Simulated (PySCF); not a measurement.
**BCl (SMILES [B]Cl): wB97X-V/STO-6G**

What is the energy change on altering one bond length of BCl at wB97X-V/STO-6G? 

The calculation is run with PySCF 2.14.0.

17 further runs of the same task are left out: 7 that didn't finish, 10 set aside as unsound or not needed.

## 1. The system as given

The species is BCl (2 atoms), meant as a singlet with charge 0. As SMILES, `[B]Cl`. The coordinates come from a PBE0-D4/def2-TZVP relaxation.

Bond lengths: B1–Cl2 1.718 Å.

## 2. The energy at wB97X-V/STO-6G

Input file start.xyz:

```xyz
2
BCl
B      0.000000     0.000000    -0.069660
Cl     0.000000     0.000000     1.648190
```

Input file calc.py:

```python
from pyscf import gto, dft

mol = gto.M(
    atom='start.xyz',
    max_memory=1860,
    spin=0,
    basis='sto-6g',
    verbose=3,
)

mf = dft.RKS(mol, xc='wb97x-v')
mf.nlcgrids.level = 1
mf.conv_tol = 1e-10
mf.grids.level = 5
mf.kernel()
if not mf.converged:
    mf = mf.newton().run(mf.mo_coeff, mf.mo_occ)

energy = mf.e_tot
print(f'total energy: {energy:.8f} hartree')
```

Command:

```sh
OMP_NUM_THREADS=1 python calc.py
```

Output:

```text
converged SCF energy = -483.235601768229
total energy: -483.23560177 hartree
```

Run time: 5.1 s. Hardware: 1 thread of Arm Neoverse V2, shared host; peak memory 0.16 GiB.

## 3. The distorted shape, same level

Input file start.xyz:

```xyz
2

B      0.000000     0.000000    -0.413210
Cl     0.000000     0.000000     1.648190
```

Input file job.py:

```python
from pyscf import gto, dft

mol = gto.Mole()
mol.atom = 'start.xyz'
mol.verbose = 4
mol.max_memory = 1860
mol.basis = 'sto-6g'
mol.spin = 0
mol.build()

mf = dft.RKS(mol, xc='wb97x-v')
mf.nlcgrids.level = 1
mf.grids.level = 5
mf.conv_tol = 1e-10
mf.kernel()
if not mf.converged:
    mf = mf.newton().run(mf.mo_coeff, mf.mo_occ)

e_tot = mf.e_tot
print(f'total energy: {e_tot:.8f} hartree')
```

Command:

```sh
OMP_NUM_THREADS=1 python job.py
```

Output:

```text
PySCF version 2.14.0

[INPUT] num. atoms = 2
[INPUT] num. electrons = 22
[INPUT] charge = 0
[INPUT] spin (= nelec alpha-beta = 2S) = 0
[INPUT] symmetry False subgroup None
[INPUT] Mole.unit = angstrom
[INPUT] Symbol           X                Y                Z      unit          X                Y                Z       unit  Magmom
[INPUT]  1 B      0.000000000000   0.000000000000  -0.413210000000 AA    0.000000000000   0.000000000000  -0.780853731932 Bohr   0.0
[INPUT]  2 Cl     0.000000000000   0.000000000000   1.648190000000 AA    0.000000000000   0.000000000000   3.114627701247 Bohr   0.0

nuclear repulsion = 21.82015277394
number of shells = 8
number of NR pGTOs = 84
number of NR cGTOs = 14
basis = sto-6g
ecp = {}

******** <class 'pyscf.dft.rks.RKS'> ********
method = RKS
initial guess = minao
damping factor = 0
level_shift factor = 0
DIIS = <class 'pyscf.scf.diis.CDIIS'>
diis_start_cycle = 1
diis_space = 8
diis_damp = 0
SCF conv_tol = 1e-10
SCF conv_tol_grad = None
SCF max_cycles = 50
direct_scf = True
direct_scf_tol = 1e-13
XC library pyscf.dft.libxc version 7.0.0
    S. Lehtola, C. Steigemann, M. J.T. Oliveira, and M. A.L. Marques.,  SoftwareX 7, 1–5 (2018)
XC functionals = wb97x-v
    N. Mardirossian and M. Head-Gordon.,  Phys. Chem. Chem. Phys. 16, 9904-9924 (2014)
radial grids:
    Treutler-Ahlrichs [JCP 102, 346 (1995); DOI:10.1063/1.469408] (M4) radial grids

becke partition: Becke, JCP 88, 2547 (1988); DOI:10.1063/1.454033
pruning grids: <function nwchem_prune>
grids dens level: 5
symmetrized grids: False
atomic radii adjust function: <function treutler_atomic_radii_adjust>
** Following is NLC and NLC Grids **
NLC functional = wb97x-v
radial grids:
    Treutler-Ahlrichs [JCP 102, 346 (1995); DOI:10.1063/1.469408] (M4) radial grids

becke partition: Becke, JCP 88, 2547 (1988); DOI:10.1063/1.454033
pruning grids: <function nwchem_prune>
grids dens level: 1
symmetrized grids: False
atomic radii adjust function: <function treutler_atomic_radii_adjust>
small_rho_cutoff = 0
Set gradient conv threshold to 1e-05
Initial guess from minao.
tot grids = 86208
tot grids = 11496
init E= -482.733304491552
  HOMO = -0.263379036571497  LUMO = 0.0844404408666189  gap/eV = 9.46465
cycle= 1 E= -483.144332996361  delta_E= -0.411  |g|= 0.283  |ddm|= 1.37
  HOMO = -0.245802221639464  LUMO = 0.0147978529600148  gap/eV = 7.09129
cycle= 2 E= -483.187987393598  delta_E= -0.0437  |g|= 0.236  |ddm|= 1.24
  HOMO = -0.305611933083531  LUMO = 0.0944914568216636  gap/eV = 10.88737
cycle= 3 E= -483.216179738092  delta_E= -0.0282  |g|= 0.0108  |ddm|= 0.43
  HOMO = -0.307303826122528  LUMO = 0.10446396267702  gap/eV = 11.20477
cycle= 4 E= -483.216332431359  delta_E= -0.000153  |g|= 0.00328  |ddm|= 0.0433
  HOMO = -0.30713987742782  LUMO = 0.102839258584495  gap/eV = 11.15610
cycle= 5 E= -483.216349066351  delta_E= -1.66e-05  |g|= 0.00142  |ddm|= 0.0122
  HOMO = -0.307026362518965  LUMO = 0.102028903345757  gap/eV = 11.13096
cycle= 6 E= -483.216352645881  delta_E= -3.58e-06  |g|= 0.000107  |ddm|= 0.00939
  HOMO = -0.30703352521622  LUMO = 0.102135746716215  gap/eV = 11.13406
cycle= 7 E= -483.216352667181  delta_E= -2.13e-08  |g|= 8.1e-06  |ddm|= 0.00074
  HOMO = -0.307033759146901  LUMO = 0.102128991330572  gap/eV = 11.13389
cycle= 8 E= -483.21635266728  delta_E= -9.94e-11  |g|= 4.03e-07  |ddm|= 4.6e-05
  HOMO = -0.307033606904273  LUMO = 0.102129069111039  gap/eV = 11.13388
Extra cycle  E= -483.216352667281  delta_E= -2.27e-13  |g|= 2.02e-07  |ddm|= 1.29e-06
converged SCF energy = -483.216352667281
total energy: -483.21635267 hartree
```

It took 5.4 s on 1 thread of Arm Neoverse V2, shared host; peak memory 0.16 GiB.

## 4. What came out

At wB97X-V/STO-6G:

| quantity | value |
| --- | --- |
| first shape: total energy | -483.23560 Eh |
| first shape: dipole moment | 0.03 D |
| first shape: HOMO energy | -7.34 eV |
| first shape: LUMO energy | 4.01 eV |
| first shape: HOMO–LUMO gap | 11.35 eV |
| distorted shape: total energy | -483.21635 Eh |
| distorted shape: dipole moment | 2.13 D |
| distorted shape: HOMO energy | -8.35 eV |
| distorted shape: LUMO energy | 2.78 eV |
| distorted shape: HOMO–LUMO gap | 11.13 eV |
| energy change with the B1–Cl2 bond stretched from 1.718 to 2.061 Å | 0.524 eV |

What this shows: With the B1–Cl2 bond stretched from 1.718 to 2.061 Å the energy rises by 0.52 eV (12.1 kcal/mol). The first shape isn't relaxed at this level, so the change isn't measured from a minimum. The minimal basis adds a large error of its own.
